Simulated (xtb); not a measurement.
xtb input (GFN2-xTB):

```bash
xtb mol.xyz --gfn 2 --sp --chrg 0 --uhf 0
```
mol.xyz:
```
10

C     -0.00170870    -0.66567344     0.81387215
C     -0.00719668     0.66934088     0.81082855
C      0.00705435    -0.78630365    -0.69668354
C      0.00060264     0.78315033    -0.70026163
H     -0.00295721    -1.40814764     1.60151577
H     -0.01456410     1.41536330     1.59507864
H     -0.87601309    -1.24870475    -1.14280492
H      0.89873399    -1.24138698    -1.13309362
H      0.88851889     1.24355459    -1.13875886
H     -0.88622818     1.23623681    -1.14847016
```

Output:

```
-----------------------------------------------------------
     |                   =====================                   |
     |                           x T B                           |
     |                   =====================                   |
     |                         S. Grimme                         |
     |          Mulliken Center for Theoretical Chemistry        |
     |                    University of Bonn                     |
      -----------------------------------------------------------

   xtb is free software: you can redistribute it and/or modify it under
   the terms of the GNU Lesser General Public License as published by
   the Free Software Foundation, either version 3 of the License, or
   (at your option) any later version.

   xtb is distributed in the hope that it will be useful,
   but WITHOUT ANY WARRANTY; without even the implied warranty of
   MERCHANTABILITY or FITNESS FOR A PARTICULAR PURPOSE.  See the
   GNU Lesser General Public License for more details.

   Cite this work as:
   * C. Bannwarth, E. Caldeweyher, S. Ehlert, A. Hansen, P. Pracht,
     J. Seibert, S. Spicher, S. Grimme, WIREs Comput. Mol. Sci., 2020, 11,
     e01493. DOI: 10.1002/wcms.1493

   for GFN2-xTB:
   * C. Bannwarth, S. Ehlert and S. Grimme., J. Chem. Theory Comput., 2019,
     15, 1652-1671. DOI: 10.1021/acs.jctc.8b01176
   for GFN1-xTB:
   * S. Grimme, C. Bannwarth, P. Shushkov, J. Chem. Theory Comput., 2017,
     13, 1989-2009. DOI: 10.1021/acs.jctc.7b00118
   for GFN0-xTB:
   * P. Pracht, E. Caldeweyher, S. Ehlert, S. Grimme, ChemRxiv, 2019, preprint.
     DOI: 10.26434/chemrxiv.8326202.v1
   for GFN-FF:
   * S. Spicher and S. Grimme, Angew. Chem. Int. Ed., 2020, 59, 15665-15673.
     DOI: 10.1002/anie.202004239

   for ALPB and GBSA implicit solvation:
   * S. Ehlert, M. Stahn, S. Spicher, S. Grimme, J. Chem. Theory Comput.,
     2021, 17, 4250-4261. DOI: 10.1021/acs.jctc.1c00471

   for ddCOSMO and CPCM-X implicit solvation:
   * M. Stahn, S. Ehlert, S. Grimme, J. Phys. Chem. A,
     2023, XX, XXXX-XXXX. DOI: 10.1021/acs.jpca.3c04382

   for DFT-D4:
   * E. Caldeweyher, C. Bannwarth and S. Grimme, J. Chem. Phys., 2017,
     147, 034112. DOI: 10.1063/1.4993215
   * E. Caldeweyher, S. Ehlert, A. Hansen, H. Neugebauer, S. Spicher,
     C. Bannwarth and S. Grimme, J. Chem. Phys., 2019, 150, 154122.
     DOI: 10.1063/1.5090222
   * E. Caldeweyher, J.-M. Mewes, S. Ehlert and S. Grimme, Phys. Chem. Chem. Phys.
     2020, 22, 8499-8512. DOI: 10.1039/D0CP00502A

   for sTDA-xTB:
   * S. Grimme and C. Bannwarth, J. Chem. Phys., 2016, 145, 054103.
     DOI: 10.1063/1.4959605

   in the mass-spec context:
   * V. Asgeirsson, C. Bauer and S. Grimme, Chem. Sci., 2017, 8, 4879.
[...]

         :::::::::::::::::::::::::::::::::::::::::::::::::::::
         ::                     SUMMARY                     ::
         :::::::::::::::::::::::::::::::::::::::::::::::::::::
         :: total energy             -11.557349488165 Eh    ::
         :: gradient norm              0.018190449692 Eh/a0 ::
         :: HOMO-LUMO gap              5.106318741286 eV    ::
         ::.................................................::
         :: SCC energy               -11.747110128464 Eh    ::
         :: -> isotropic ES            0.001384049627 Eh    ::
         :: -> anisotropic ES          0.002745706369 Eh    ::
         :: -> anisotropic XC          0.009430013618 Eh    ::
         :: -> dispersion             -0.004423849103 Eh    ::
         :: repulsion energy           0.189760640299 Eh    ::
         :: add. restraining           0.000000000000 Eh    ::
         :: total charge               0.000000000000 e     ::
         :::::::::::::::::::::::::::::::::::::::::::::::::::::

           -------------------------------------------------
          |                Property Printout                |
           -------------------------------------------------

    * Orbital Energies and Occupations

         #    Occupation            Energy/Eh            Energy/eV
      -------------------------------------------------------------
         1        2.0000           -0.6409878             -17.4422
         2        2.0000           -0.5825723             -15.8526
         3        2.0000           -0.5778289             -15.7235
         4        2.0000           -0.5273715             -14.3505
         5        2.0000           -0.5145464             -14.0015
         6        2.0000           -0.5112441             -13.9117
         7        2.0000           -0.4702038             -12.7949
         8        2.0000           -0.4500815             -12.2473
         9        2.0000           -0.4278780             -11.6432
        10        2.0000           -0.4189402             -11.3999
        11        2.0000           -0.3904829             -10.6256 (HOMO)
        12                         -0.2028291              -5.5193 (LUMO)
        13                          0.0277840               0.7560
        14                          0.0520657               1.4168
        15                          0.0934792               2.5437
        16                          0.1595639               4.3420
Note: The following floating-point exceptions are signalling: IEEE_UNDERFLOW_FLAG IEEE_DENORMAL
normal termination of xtb
        17                          0.1680522               4.5729
        18                          0.2242314               6.1016
        19                          0.2403014               6.5389
        20                          0.2808319               7.6418
        21                          0.3025148               8.2318
        22                          0.7314728              19.9044
      -------------------------------------------------------------
                  HL-Gap            0.1876538 Eh            5.1063 eV
             Fermi-level           -0.2966560 Eh           -8.0724 eV

     #   Z          covCN         q      C6AA      α(0)
     1   6 C        3.182    -0.038    28.496     8.713
     2   6 C        3.182    -0.038    28.496     8.713
     3   6 C        4.094    -0.058    21.532     6.591
     4   6 C        4.094    -0.058    21.532     6.591
     5   1 H        0.925     0.023     2.685     2.562
     6   1 H        0.925     0.023     2.685     2.562
     7   1 H        0.924     0.037     2.494     2.470
     8   1 H        0.924     0.037     2.494     2.470
     9   1 H        0.924     0.037     2.494     2.470
    10   1 H        0.924     0.037     2.494     2.470

 Mol. C6AA /au·bohr⁶  :        870.827313
 Mol. C8AA /au·bohr⁸  :      19735.815053
 Mol. α(0) /au        :         45.611755

Wiberg/Mayer (AO) data.
largest (>0.10) Wiberg bond orders for each atom

 ---------------------------------------------------------------------------
     #   Z sym  total        # sym  WBO       # sym  WBO       # sym  WBO
 ---------------------------------------------------------------------------
     1   6 C    3.980 --     2 C    1.923     3 C    1.024     5 H    0.970
     2   6 C    3.980 --     1 C    1.923     4 C    1.024     6 H    0.970
     3   6 C    3.991 --     1 C    1.024     4 C    0.995     7 H    0.970
                             8 H    0.970
     4   6 C    3.991 --     2 C    1.024     3 C    0.995    10 H    0.970
                             9 H    0.970
     5   1 H    0.999 --     1 C    0.970
     6   1 H    0.999 --     2 C    0.970
     7   1 H    0.999 --     3 C    0.970
     8   1 H    0.999 --     3 C    0.970
     9   1 H    0.999 --     4 C    0.970
    10   1 H    0.999 --     4 C    0.970
 ---------------------------------------------------------------------------

Topologies differ in total number of bonds
Writing topology from bond orders to xtbtopo.mol

molecular dipole:
                 x           y           z       tot (Debye)
 q only:        0.001      -0.000      -0.140
   full:        0.001      -0.000      -0.160       0.407
molecular quadrupole (traceless):
                xx          xy          yy          xz          yz          zz
 q only:       -0.329      -0.002       0.194      -0.003      -0.000       0.135
  q+dip:       -0.914      -0.007       0.781      -0.006      -0.002       0.133
   full:       -0.338      -0.003       0.292      -0.002      -0.001       0.046

           -------------------------------------------------
          | TOTAL ENERGY              -11.557349488165 Eh   |
          | GRADIENT NORM               0.018190449692 Eh/α |
          | HOMO-LUMO GAP               5.106318741286 eV   |
           -------------------------------------------------

------------------------------------------------------------------------
------------------------------------------------------------------------
 total:
 SCF:
```
